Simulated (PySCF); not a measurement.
## Working out the ionisation energy of C

C [He] 2s2 2p2 (3P) → C⁺ [He] 2s2 2p1 (2P). Calculation: PySCF 2.14, in x2c-TZVPPall with one added diffuse shell each of s, p, d type (6s4p3d1f, 40 functions); the spin-free X2C one-electron Hamiltonian (Gaussian nucleus). Frozen: nothing. Energies in hartree (1 hartree = 27.21139 eV):

| part | C (lower) | C⁺ (upper) |
| --- | --- | --- |
| UHF | -37.707504 | -37.310676 |
| CCSD correlation | -0.103846 | -0.090446 |
| (T) | -0.002222 | -0.001326 |

Question: What does Hartree-Fock give?

Answer: (-37.310676) − (-37.707504) = 0.396828 hartree = 10.798 eV.

Question: What do CCSD and CCSD(T) give?

Answer: The CCSD correlation energies differ by 0.013400 hartree = 0.365 eV and the triples by 0.000896 hartree = 0.024 eV, so CCSD gives 11.163 eV and CCSD(T) 11.187 eV.

Measured between the centres of the two terms (NIST): 11.262 eV, so CCSD(T) (valence and next inner shell) is off by -0.075 eV.

What remains against the reference includes basis incompleteness and higher excitations.
